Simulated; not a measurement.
According to DFT-PBE with PAW potentials, NbB₂ in the hexagonal phase (P6/mmm; B on 2d, Nb on 1a) relaxes to a = 3.108 Å, c = 3.329 Å. Its formation energy from the elements is -0.73 eV/atom, with no fitted shifts.

Electronic character: metallic (no gap).

The bulk modulus is 286 GPa.

Measured, for comparison: ΔH_f (eV/atom) -0.62 [room temperature; 298 K; as given in Amanda Wang, Ryan Kingsbury, Matthew McDermott et al., Scientific Reports (2021), doi:10.1038/s41598-021-94550-5] against -0.73. The calculation is for a static lattice.

The workflow started from an entry of the Crystallography Open Database (COD). Its standing as an ambient phase is unchecked. Symmetry was held in the PBE relaxation; its stability against distortions is not shown here. No spin polarisation was allowed. The references are the lowest solids computed at this level, not always the standard phases. Scalar-relativistic: spin–orbit coupling is off unless named, which matters more the heavier the elements.

Potentials: the later of the program's two PAW sets.
